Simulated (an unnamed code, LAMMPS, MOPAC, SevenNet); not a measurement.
## How well does each level of theory give the elastic constant C13 of rutile SnO₂?

Reference value: 156 GPa (measured, temperature not stated, no zero-point or thermal correction; as tabulated in Oses et al. (2018), arXiv:1811.08464).

```tsv
level (code)	value (GPa)	cell (Å³/atom)
ionic model grimes2000 (shell model, LAMMPS)	173	11.63
PM7 semi-empirical Hartree-Fock (MOPAC)	163	11.47
SevenNet-0	128	12.60
LDA (unnamed code)	155	11.86
PBE (unnamed code)	128	12.58
PBEsol (unnamed code)	___	12.18
r²SCAN (unnamed code)	152	12.09
r²SCAN+SOC (unnamed code)	152	12.08
HSE06 (unnamed code)	155	12.02
```

Q: Some entries are withheld; supply them.

A: 
- PBEsol (unnamed code), value (GPa): 143

Differences against the reference: ionic model grimes2000 +10.9 %, PM7 semi-empirical Hartree-Fock (MOPAC) +4.5 %, SevenNet-0 -17.9 %, LDA -0.6 %, PBE -17.9 %, PBEsol -8.3 %, r²SCAN -2.6 %, r²SCAN+SOC -2.6 %, HSE06 -0.6 %.

The reference's temperature isn't stated, so close values are not ranked against it.

The reference isn't brought to a static lattice, while the calculations are for one, so the differences are not the levels' errors alone.  PM7 semi-empirical Hartree-Fock (MOPAC): the method was fitted mainly to molecules. PM7 semi-empirical Hartree-Fock (MOPAC): the run uses a supercell at the zone centre in place of a k mesh. Each level is taken at its own relaxed cell. Cutoffs differ between the levels. The unnamed code's density-functional and Hartree–Fock values are scalar-relativistic unless marked +SOC, with PAW data made under PBE.

Empirical potentials (ionic model grimes2000) are fitted to chosen data: where that held the value shown, agreement is built in, and what lay outside the fit can be far off. Machine-learned potentials (SevenNet-0) are trained on DFT data: a solid inside that data is no test of them.

Differences are worked out from the printed values.
